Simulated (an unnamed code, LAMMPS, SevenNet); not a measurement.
How well does each level of theory give the lattice constant a of A-type hexagonal La2O3?

Reference value: 3.934 Å (measured, 300 K, no zero-point or thermal correction, our sources range from 3.934 to 3.940; as tabulated in Santana et al. (2016), arXiv:1608.06321).

| level (code) | value (Å) | difference (%) |
|---|---|---|
| ionic model cherry1995 (shell model, LAMMPS) | 3.865 | -1.75 |
| SevenNet-l3i5 | 3.937 | +0.08 |
| LDA (unnamed code) | 3.883 | -1.30 |
| PBE (unnamed code) | 3.941 | +0.18 |
| PBE+SOC (unnamed code) | 3.940 | +0.15 |
| PBEsol (unnamed code) | 3.906 | -0.71 |
| PBE-D4 (unnamed code) | 3.920 | -0.36 |
| rVV10 (unnamed code) | 3.960 | +0.66 |
| r²SCAN (unnamed code) | 3.935 | +0.03 |
| r²SCAN+SOC (unnamed code) | 3.935 | +0.03 |
| HSE06 (unnamed code) | 3.919 | -0.38 |
| PBE0 (unnamed code) | 3.920 | -0.36 |

The reference is not for a static lattice or low temperature, so close values are not ranked against it. Off by more than 1.25 %, or 1.75 % on the side where a correction would as a rule narrow the miss (bounds picked here): ionic model cherry1995 (-1.75 %).

The measured value isn't corrected to a static lattice, so vibrations enter the comparison.  Cutoffs and k meshes differ between the levels. The unnamed code's density-functional and Hartree–Fock values are scalar-relativistic unless marked +SOC, with PAW data made under PBE.

Empirical potentials (ionic model cherry1995) are fitted to chosen data: where that held the value shown, agreement is built in, and what lay outside the fit can be far off. Machine-learned potentials (SevenNet-l3i5) are trained on DFT data: a solid inside that data is no test of them.

Differences are worked out from the printed values.

The unnamed code is an electronic-structure program.
